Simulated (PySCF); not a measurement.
**UB2PLYP/6-31G(d) (spherical functions) run of OH (SMILES [OH])**

What is the energy change on altering one bond length of OH at UB2PLYP/6-31G* (spherical functions)? 

The results are computed with PySCF 2.14.0.

9 further runs of the same task are left out: 2 that didn't finish, 7 set aside as unsound or not needed.

**Experimental background.**

The best established values for the free radical concern the A ²Σ⁺–X ²Π transition. Comb-referenced laser-induced fluorescence on a cold molecular beam puts the v = 0 origin of A at 971954529.2 MHz for ¹⁶OH and at 973940524.8 MHz for ¹⁶OD, the latter with errors of 0.021 and 0.062 MHz [1]. These are origins of an effective Hamiltonian written in N². The stretch is softer in A than in X, so zero-point energy lowers the origin by roughly 280 cm⁻¹ in OH and 200 cm⁻¹ in OD relative to the difference between the potential minima.

For OD, a fit to earlier term values gives 32528.873 cm⁻¹, counted from the lowest X level [2]. This is about 42 cm⁻¹ above the beam value because the zero of energy differs.

The rotational constants of A (v = 0) are 508601.5809 ± 0.0053 MHz for OH and 271124.841 ± 0.013 MHz for OD [1]. For X (v = 0), a global fit from earlier work gives 555661.4693 and 296158.6891 MHz [1], while another set based on earlier data has 18.5504 and 9.8831 cm⁻¹ [2]. The two OH values differ by about 0.016 cm⁻¹, probably through the form of the Hamiltonian. The spin-orbit constant of X in OH, also from earlier data, is −139.0746 cm⁻¹ [2].

Hyperfine constants of A (v = 0) come from fits that join the beam lines to earlier splittings. For the proton, b_F is 772.077 ± 0.026 MHz and c is 161.732 ± 0.068 MHz; for the deuteron they are 118.468 ± 0.020 and 24.863 ± 0.056 MHz, with eQq₀ = 0.277 ± 0.026 MHz [1]. The ratios of H to D, near 6.5, are those expected from the nuclear moments.

The D ²Σ⁻ state was measured by vacuum-ultraviolet Fourier-transform absorption in discharges through water vapour and helium. Counted from the lowest X level, its v = 0 and v = 1 origins are 81798.3457 ± 0.0084 and 84361.745 ± 0.033 cm⁻¹ in OH, and 81904.8700 ± 0.0092 and 83813.5024 ± 0.0059 cm⁻¹ in OD [2]. The vibrational intervals are thus 2563.40 and 1908.63 cm⁻¹. In OD, B is 8.22893 ± 0.00045 cm⁻¹ for v = 0 and 8.0568 ± 0.0059 cm⁻¹ for v = 1 [2].

Matrix values are less direct. The OH stretch lies at 3548.5 cm⁻¹ in irradiated, carbon-doped solid argon at 10 K [4]. A harmonic frequency for the free radical should be roughly 190 cm⁻¹ higher, mostly through anharmonicity, with some 20 cm⁻¹ due to the matrix. In solid neon at 7 K, OH from photolysed trace water shows sharp lines at 308 and 283 nm [3], which match the 0–0 and 1–0 bands of A–X.

The most doubtful value for structural comparison is B = 15.201 ± 0.014 cm⁻¹ for D (v = 0) in OH, a locally perturbed level fitted with higher-order terms [2]. It is about two per cent below what mass scaling from OD gives.

Sources

[1] "Precision spectra of $A\, ^2\Sigma^+,v'=0 \leftarrow X\, ^2\Pi_{3/2},v''=0,J''=3/2$ transitions in $^{16}$OH and $^{16}$OD" (2018, arXiv:1805.10194)
[2] "High-resolution one-photon absorption spectroscopy of the $D\,{}^2\Sigma^- \leftarrow X\,{}^2\Pi$ system of radical OH and OD" (2017, arXiv:1709.02509)
[3] "Can neutral and ionized PAHs be carriers of the UV extinction bump and the diffuse interstellar bands?" (2011, arXiv:1108.2972)
[4] "Laboratory experiments on the low temperature formation of carbonaceous grains in the ISM" (2017, arXiv:1710.08445)

The runs below aren't set against these values.

## (1) The molecule

OH: 2 atoms, total charge 0, spin state doublet. SMILES: `[OH]`. Geometry: relaxed at PBE0-D4/def2-TZVP.

Bond lengths: O1–H2 0.973 Å.

## (2) The energy at UB2PLYP/6-31G(d) (spherical functions)

Input file job.py:

```python
from pyscf import gto, dft, mp

mol = gto.M(
    atom='''
O      0.415880    -0.133150     0.214550
H     -0.415880     0.133150    -0.214550
''',
    spin=1,
    max_memory=1860,
    charge=0,
    verbose=3,
    basis='6-31g*',
)

ks = dft.UKS(mol, xc='0.53*HF + 0.47*B88, 0.73*LYP')
ks.grids.level = 5
ks.conv_tol = 1e-10
ks.kernel()
if not ks.converged:
    ks = ks.newton().run(ks.mo_coeff, ks.mo_occ)

pt = mp.MP2(ks, frozen=1).run()
etot = ks.e_tot + 0.27 * pt.e_corr
print('PT2 part  %.8f' % (0.27 * pt.e_corr))
print('Final energy', etot)
```

The run is started by

```bash
$ OMP_NUM_THREADS=1 python job.py
```

The log of the run:

```text
WARN: HOMO -0.407778036235454 >= LUMO -0.407778036235453

converged SCF energy = -75.6102178476174  <S^2> = 0.75295079  2S+1 = 2.0029486
E(UMP2) = -75.7741437964562  E_corr = -0.163925948838783
E(SCS-UMP2) = -75.7721063912641  E_corr = -0.161888543646705
PT2 part  -0.04426001
Final energy -75.65447785380391
```

Wall time 1.5 s (1 thread of Arm Neoverse V2, shared host); peak memory 0.17 GiB.

## (3) The distorted shape at the same level

Input file input.py:

```python
from pyscf import gto, dft, mp

mol = gto.M(
    atom='''
O      2.043293    -0.654189     1.054123
H     -0.785899     0.251617    -0.405441
''',
    verbose=3,
    basis='6-31g*',
    spin=1,
    max_memory=1860,
    unit='bohr',
)

myscf = dft.UKS(mol)
myscf.xc = '0.53*HF + 0.47*B88, 0.73*LYP'
myscf.grids.level = 5
myscf.conv_tol = 1e-10
myscf.kernel()
if not myscf.converged:
    myscf = myscf.newton().run(myscf.mo_coeff, myscf.mo_occ)

pt = mp.MP2(myscf, frozen=1).run()
e_tot = myscf.e_tot + 0.27 * pt.e_corr
print('PT2 part  %.8f' % (0.27 * pt.e_corr))
print(f'total energy: {e_tot:.8f} hartree')
```

The run is started by

```bash
$ OMP_NUM_THREADS=1 python input.py
```

The log of the run:

```text
converged SCF energy = -75.4616273005761  <S^2> = 0.76966736  2S+1 = 2.0195716
E(UMP2) = -75.6802856716168  E_corr = -0.218658371040687
E(SCS-UMP2) = -75.6858226307064  E_corr = -0.224195330130271
PT2 part  -0.05903776
total energy: -75.52066506 hartree
```

Wall time 1.6 s (1 thread of Arm Neoverse V2, shared host); peak memory 0.17 GiB.

## (4) What came out

Level: UB2PLYP/6-31G* (spherical functions), 1 core orbital frozen.

| quantity | value |
| --- | --- |
| first shape: total energy | -75.65448 Eh |
| first shape: dipole moment (SCF part) | 1.82 D |
| first shape: HOMO energy (SCF part's orbitals) (highest over α and β) | -10.52 eV |
| first shape: LUMO energy (SCF part's orbitals) (lowest over α and β) | -0.94 eV |
| first shape: ⟨S²⟩ | 0.753 |
| distorted shape: total energy | -75.52067 Eh |
| distorted shape: dipole moment (SCF part) | 1.82 D |
| distorted shape: HOMO energy (SCF part's orbitals) (highest over α and β) | -10.48 eV |
| distorted shape: LUMO energy (SCF part's orbitals) (lowest over α and β) | -2.45 eV |
| distorted shape: ⟨S²⟩ | 0.770 |
| energy change with the O1–H2 bond stretched from 0.973 to 1.751 Å | 3.641 eV |

What this shows: With the O1–H2 bond stretched from 0.973 to 1.751 Å the energy rises by 3.64 eV (84 kcal/mol). The first shape isn't relaxed at this level, so the change isn't measured from a minimum.
